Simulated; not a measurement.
Ta (bcc (W type)): measured values beside static-lattice DFT from the program (plane waves, PAW), each functional on its own relaxed cell.

Basis and source of the measured values:
- a, V: static lattice; 0 K; static lattice: zero-point anharmonic expansion removed; as given in Daniel Mejia-Rodriguez, S. B. Trickey, Physical review. B. (2018), arXiv:1807.09216
- B₀: static lattice; 0 K; corrected for temperature and zero-point phonon effects; as given in H. Levämäki, M. P. J. Punkkinen, K. Kokko et al., Physical Review B (2014), arXiv:1402.3671
- C11, C12, C44: 0 K or low temperature; 0 K; extrapolated to 0 K; zero-point effects included; as given in Rui Wang, Xiaoxiao Ma, Linfeng Zhang et al., Physical Review Materials (2022), arXiv:2209.12322

```csv
quantity,measured,LDA,PBE,PBEsol,r²SCAN
a (Å),3.299,3.253,3.319,3.281,?
V (Å³/atom),17.95,17.21,18.28,17.67,?
B₀ (GPa),198,219,196,210,?
C11 (GPa),266,303,–,286,?
C12 (GPa),158,176,–,168,?
C44 (GPa),87.4,70.5,–,74.7,?
```

Q: Fill in the missing entries.

A: 
- a (Å), r²SCAN: 3.305
- V (Å³/atom), r²SCAN: 18.05
- B₀ (GPa), r²SCAN: 202
- C11 (GPa), r²SCAN: 275
- C12 (GPa), r²SCAN: 166
- C44 (GPa), r²SCAN: 74.4

Errors where the measurement is reduced to the static lattice: a: LDA -1.4 %, PBE 0.6 %, PBEsol -0.5 %, r²SCAN 0.2 %; V: LDA -4.1 %, PBE 1.8 %, PBEsol -1.6 %, r²SCAN 0.6 %; B₀: LDA 10.9 %, PBE -1.1 %, PBEsol 6.1 %, r²SCAN 2.1 %.

Where the basis is not the static lattice, differences also hold thermal and zero-point effects, which the calculations leave out.

All cells were relaxed under the symmetry of their starts (and spin orders); stability against distortions was not tested throughout. Rows with no word on spin ran without spin polarisation. Spin–orbit coupling is left out wherever it is not named.

Potentials: the earlier of the program's two PAW sets. The files were generated under PBE; for other functionals the program regenerates the frozen cores, and for LDA and PBEsol the local potential too.

The program is a plane-wave DFT code.
